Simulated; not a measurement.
Rock-salt ScN was calculated with LDA (plane waves, PAW).

Run with plane-wave cutoff 520 eV, 14×14×14 k mesh, Fermi–Dirac smearing 0.01 eV, scalar-relativistic PAW data made under PBE.

Energies at three volumes about the minimum:

```json
[
 {"V (Å³/atom)": "10.633", "E − E_lowest (meV/atom)": "3.17"},
 {"V (Å³/atom)": "10.850", "E − E_lowest (meV/atom)": "0.00"},
 {"V (Å³/atom)": "11.067", "E − E_lowest (meV/atom)": "3.00"}
]
```

Task: Fit a parabola by hand: where is the minimum, what lattice constant follows, and what is the bulk modulus?

Result: Slopes: (0.00 − 3.17)/(10.850 − 10.633) = -14.608 and (3.00 − 0.00)/(11.067 − 10.850) = 13.825 meV/Å³. Curvature E″ = 2 × (13.825 − (-14.608))/(11.067 − 10.633) = 131.028 meV/Å⁶. From the middle of the first interval, the slope vanishes at V0 = 10.7415 − (-14.608)/131.028 = 10.853 Å³/atom. B = V0 E″ = 10.853 × 131.028 meV/Å³ × 0.1602 GPa per meV/Å³ = 228 GPa. With 8 atoms in the cube, a = (8 × 10.853)^(1/3) = 4.428 Å. The full Birch–Murnaghan fit to all volumes gives V0 = 10.849 Å³/atom and B0 = 228 GPa.

Measured, for comparison: lattice constant a 4.501 Å (room temperature, no zero-point or thermal correction, our sources range from 4.500 to 4.520; as tabulated in Ekuma et al. (2012), arXiv:1206.4277).

Note: the gap of the solid is closed in this run; this level leaves the solid without a gap, although one is measured.
